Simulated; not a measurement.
A calculation on 1T (CdI2-type) SnSe₂ returned lattice constant a 3.933 Å, lattice parameter c 6.053 Å, equilibrium volume per atom 27.03 Å³/atom.

For reference: lattice parameter c 6.14 Å (measured, temperature not stated, no zero-point or thermal correction; as tabulated in Gonzalez and Oleynik (2016), arXiv:1609.04381).

Which level of theory produced these numbers?
A) PBE0-D4
B) PBE
C) PBEsol
D) rVV10

D, rVV10

The others give: PBEsol 3.818 Å, 6.155 Å, 25.90 Å³/atom; PBE 3.872 Å, 6.964 Å, 30.40 Å³/atom (volume from the equation-of-state fit; the relaxed cell with these lattice constants has 30.14); PBE0-D4 3.787 Å, 6.076 Å, 25.15 Å³/atom.

Unless a cell is named, each level is at its own relaxed cell (PBE 30.14, PBE0-D4 25.15, PBEsol 25.90, rVV10 27.03 Å³/atom).

Caveats: for a layered or molecular solid the relaxed cell lies over 5 % above the published volume, where the minimum can be shallow (PBE); the cell comes from a level without a dispersion term, which matters for the spacing of layers, chains or molecules (PBEsol, PBE). The program's density-functional and Hartree–Fock values are scalar-relativistic unless marked +SOC, with PAW data made under PBE.
